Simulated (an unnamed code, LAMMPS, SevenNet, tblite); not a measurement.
**Wurtzite ZnO, lattice parameter c**

Reference value: 5.204 Å (measured, 4 K, zero-point motion not removed; as tabulated in arXiv:1206.3780).

| level (code) | value (Å) |
|---|---|
| ionic model pedone2006 (rigid ions, LAMMPS) | 5.097 |
| GFN1-xTB (tblite) | 5.665 |
| SevenNet-l3i5 | 5.303 |
| LDA (unnamed code) | ? |
| PBE (unnamed code) | 5.293 |
| PBEsol (unnamed code) | 5.214 |
| PBE-D4 (unnamed code) | ? |
| rVV10 (unnamed code) | ? |
| r²SCAN (unnamed code) | 5.211 |
| HSE06 (unnamed code) | 5.222 |
| PBE0 (unnamed code) | 5.220 |
| Hartree–Fock (unnamed code) | ? |

Problem. Fill in the missing entries.

Solution. 
- LDA (unnamed code), value (Å): 5.152
- PBE-D4 (unnamed code), value (Å): 5.251
- rVV10 (unnamed code), value (Å): 5.314
- Hartree–Fock (unnamed code), value (Å): 5.234

Differences against the reference: ionic model pedone2006 -2.06 %, GFN1-xTB +8.86 %, SevenNet-l3i5 +1.90 %, LDA -1.00 %, PBE +1.71 %, PBEsol +0.19 %, PBE-D4 +0.90 %, rVV10 +2.11 %, r²SCAN +0.13 %, HSE06 +0.35 %, PBE0 +0.31 %, Hartree–Fock +0.58 %.

Once the reference is moved by up to 0.50 % (a margin picked here for doubts on the reference and the settings, and for temperature and zero-point motion) and values within 0.17 % count as equal, the nearest can be r²SCAN (+0.13 %), PBEsol (+0.19 %), PBE0 (+0.31 %), HSE06 (+0.35 %), Hartree–Fock (+0.58 %) or LDA (-1.00 %). Of all the levels in the table, GFN1-xTB (+8.86 %) misses by most. Within 4 %: ionic model pedone2006, SevenNet-l3i5, LDA, PBE, PBEsol, PBE-D4, rVV10, r²SCAN, HSE06, PBE0, Hartree–Fock.

The measured value isn't corrected to a static lattice, so vibrations enter the comparison.  GFN1-xTB: the cell moved over 20 % in volume from its start. GFN1-xTB: the run ends with almost no band gap (0.01 eV), though ZnO is a semiconductor, so its cell belongs to a wrong electronic state. GFN1-xTB: the method was fitted mainly to molecules. GFN1-xTB: the run uses a supercell at the zone centre in place of a k mesh. Cutoffs and k meshes differ between the levels. The unnamed code's density-functional and Hartree–Fock values are scalar-relativistic unless marked +SOC, with PAW data made under PBE.

Empirical potentials (ionic model pedone2006) are fitted to chosen data: where that held the value shown, agreement is built in, and what lay outside the fit can be far off. Machine-learned potentials (SevenNet-l3i5) are trained on DFT data: a solid inside that data is no test of them.

Differences are worked out from the printed values.
